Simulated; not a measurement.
### Question
Rh (fcc (Cu type), Fm-3m) is relaxed with plane-wave PAW LDA. What lattice parameters of the conventional cell result?

### Answer
a = 3.754 Å.

Measured, for comparison: a (Å) 3.794 [static lattice; 0 K; as given in Daniel Mejia-Rodriguez, S. B. Trickey, Physical review. B. (2018), arXiv:1807.09216] against 3.754. The calculation is for a static lattice.

The LDA relaxation kept the symmetry of its start. The run is not spin-polarised.

Potentials: the earlier of the program's two PAW sets. The files were generated under PBE; for other functionals the program regenerates the frozen cores, and for LDA and PBEsol the local potential too.
